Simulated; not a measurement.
According to the unnamed program at the PBE+D3(BJ) level (PAW), Ta in the bcc (W type) structure (Im-3m) relaxes to a = 3.286 Å.

Electronic character: metallic (no gap).

Measured, for comparison: a (Å) 3.299 [static lattice; 0 K; as given in Daniel Mejia-Rodriguez, S. B. Trickey, Physical review. B. (2018), arXiv:1807.09216] against 3.286. The calculation is for a static lattice.

Symmetry was held in the PBE+D3(BJ) relaxation. The run is not spin-polarised. The pairwise dispersion correction was not fitted to metals. Spin–orbit coupling is left out wherever it is not named.

Potentials: the later of the program's two PAW sets.
